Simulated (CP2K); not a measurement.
# C4H6 (methylenecyclopropane): r2SCAN/TZV2P-MOLOPT-SCAN-GTH (core potential)

Aim: a single-point energy of C4H6 (methylenecyclopropane). 

The calculation is run with CP2K 2026.2.

**Experimental background.**

From NIST CCCBDB, for the gas: dipole moment 0.4 D.

The results are compared with them further down.

## 1. The molecule

The species is C4H6 (10 atoms), meant as a singlet with charge 0. As SMILES, `C=C1CC1`. The coordinates come from a PBE0-D4/def2-TZVP relaxation.

Bond lengths: C1–C2 1.314 Å, C2–C3 1.458 Å, C2–C4 1.458 Å, C3–C4 1.528 Å, C1–H5 1.085 Å, C1–H6 1.085 Å, C3–H7 1.085 Å, C3–H8 1.085 Å, C4–H9 1.085 Å, C4–H10 1.085 Å. Some angles: C1–C2–C3 148.4°, C1–C2–C4 148.4°, C3–C2–C4 63.2°, C2–C3–C4 58.4°, C2–C4–C3 58.4°, C2–C1–H5 121.2°, C2–C1–H6 121.2°, C2–C3–H7 118.7°, C2–C3–H8 118.7°, C4–C3–H7 117.7°.

## 2. The energy at r2SCAN/TZV2P-MOLOPT-SCAN-GTH (core potential)

Input file gas.inp:

```
&FORCE_EVAL
 METHOD Quickstep
 &DFT
  BASIS_SET_FILE_NAME BASIS_MOLOPT_UZH
  POTENTIAL_FILE_NAME POTENTIAL_UZH
  CHARGE 0
  MULTIPLICITY 1
  &QS
   METHOD GPW
   EPS_DEFAULT 1.0E-10
  &END
  &MGRID
   CUTOFF 550
   REL_CUTOFF 50
   NGRIDS 4
  &END
  &POISSON
   PERIODIC NONE
   POISSON_SOLVER MULTIPOLE
  &END
  &SCF
   SCF_GUESS ATOMIC
   EPS_SCF 1.0E-06
   MAX_SCF 150
   ADDED_MOS 5
   &DIAGONALIZATION
    ALGORITHM STANDARD
   &END
   &MIXING
    METHOD PULAY_MIXING
    ALPHA 0.4
    NBUFFER 4
   &END
  &END
  &XC
   &XC_FUNCTIONAL
    &MGGA_X_R2SCAN
    &END
    &MGGA_C_R2SCAN
    &END
   &END
  &END
  &PRINT
   &MOMENTS
    PERIODIC F
    REFERENCE COM
    MAX_MOMENT 1
   &END
   &MO ON
    ENERGIES T
    OCCUPATION_NUMBERS T
    NDIGITS 6
    &EACH
     QS_SCF 0
    &END
    ADD_LAST NUMERIC
   &END
   &HIRSHFELD OFF
   &END
  &END
 &END
 &SUBSYS
  &CELL
   ABC [angstrom] 10.4 10.7 10.5
   PERIODIC NONE
  &END
  &COORD
   C      4.024415     6.163200     4.282255
   C      5.003765     5.574790     4.932225
   C      5.830695     4.389360     5.124025
   C      6.027015     5.647590     5.968275
   H      3.486445     5.651030     3.491665
   H      3.723975     7.178890     4.516495
   H      5.393105     3.521110     5.606165
   H      6.587485     4.156160     4.381925
   H      6.913555     6.245870     5.784075
   H      5.719205     5.610890     7.008335
  &END
  &KIND C
   BASIS_SET TZV2P-MOLOPT-SCAN-GTH-q4
   POTENTIAL GTH-SCAN-q4
  &END
  &KIND H
   BASIS_SET TZV2P-MOLOPT-SCAN-GTH-q1
   POTENTIAL GTH-SCAN-q1
  &END
 &END
&END

&GLOBAL
 PROJECT_NAME gas
 RUN_TYPE ENERGY
 PRINT_LEVEL MEDIUM
&END
```

Command:

```sh
$ OMP_NUM_THREADS=1 cp2k.psmp -i gas.inp -o gas.out
```

The program printed:

```text
CP2K| version string:                                       CP2K version 2026.2
[...]
 GLOBAL| Method name                                                        CP2K
[...]
 GLOBAL| Run type                                                         ENERGY
[...]
 DFT| Spin restricted Kohn-Sham (RKS) calculation                            RKS
 DFT| Multiplicity                                                             1
[...]
 DFT| Charge                                                                   0
[...]
 FUNCTIONAL| MGGA_X_R2SCAN:
[...]
 FUNCTIONAL| MGGA_C_R2SCAN:
[...]
 QS| Method:                                                                 GPW
[...]
 QS| Density cutoff [a.u.]:                                                275.0
[...]
 QS| Relative density cutoff [a.u.]:                                        25.0
[...]
                             - Atoms:                                         10
[...]
                             - Spherical basis functions:                    200
[...]
 Number of electrons:                                                         22
[...]
     1 NoMix/Diag. 0.40E+00    3.3     0.95472555       -25.7705303602 -2.58E+01
[...]
    26 Pulay/Diag. 0.40E+00    4.2     0.00000049       -26.2209770937  5.98E-08
  *** SCF run converged in    26 steps ***
[...]
  Overlap energy of the core charge distribution:               0.00000286213256
  Self energy of the core charge distribution:                -62.32725838298848
  Core Hamiltonian energy:                                     19.68089117672792
  Hartree energy:                                              25.51099578629504
  Exchange-correlation energy:                                 -9.08560853587251
  Total energy:                                               -26.22097709370546
[...]
                     Mulliken Population Analysis
 #  Atom  Element  Kind  Atomic population                           Net charge
       1     C        1          3.989569                              0.010431
       2     C        1          4.413987                             -0.413987
       3     C        1          3.925323                              0.074677
       4     C        1          3.924917                              0.075083
       5     H        2          0.933279                              0.066721
       6     H        2          0.933226                              0.066774
       7     H        2          0.969872                              0.030128
       8     H        2          0.969966                              0.030034
       9     H        2          0.970021                              0.029979
      10     H        2          0.969840                              0.030160
 # Total charge                             22.000000                 -0.000000
[...]
  Dipole moment [Debye]
    X=  0.3719609E+00 Y= -0.2237791E+00 Z=  0.2484371E+00  Total=      0.5001529
 ENERGY| Total FORCE_EVAL ( QS ) energy [hartree]            -26.220977093705461
[...]
```

It took 1.8 min on 1 thread of Arm Neoverse V1, shared host; peak memory 2 GiB.

## 3. What came out

At r2SCAN/TZV2P-MOLOPT-SCAN-GTH (core potential):

```
     quantity         value
 total energy  -26.22098 Eh
dipole moment        0.50 D
  HOMO energy      -6.47 eV
  LUMO energy      -0.57 eV
HOMO–LUMO gap       5.90 eV
```

**Reading.** The measured dipole moment is 0.40 D (NIST CCCBDB); the computed value is 0.10 D (25 %) too high.
